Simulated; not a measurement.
**Question.** Se (trigonal Se type, space group No. 152) is relaxed with plane-wave PAW PBE+D3(BJ). What lattice parameters of the conventional cell result?

**Answer.** a = 4.066 Å, c = 5.130 Å.

**Question.** Give the free coordinates with the occupied sites.

**Answer.** In one choice of origin and axes:

```
atom  site  symmetry       x       y       z
----  ----  --------  ------  ------  ------
Se      3b       .2.  0.7527  0.7527  0.5000
```

**Question.** Is it a metal or does it have a gap at this level?

**Answer.** A gap of 0.47 eV, indirect.

Measured, for comparison: gap (eV) 1.95 [optical gap; temperature not stated; as given in Hadeel Moustafa, Jiban Kangsabanik, Fabian Bertoldo et al., Physical Review Materials (2024), arXiv:2306.05092] against 0.47 (no spin–orbit coupling). The calculation is for a static lattice.

Space group P3_121 (trigonal Se type). The cell was relaxed with PBE+D3(BJ) under the symmetry of its start. Scalar-relativistic: spin–orbit coupling is off unless named, which matters more the heavier the elements.

Potentials: the later of the program's two PAW sets.
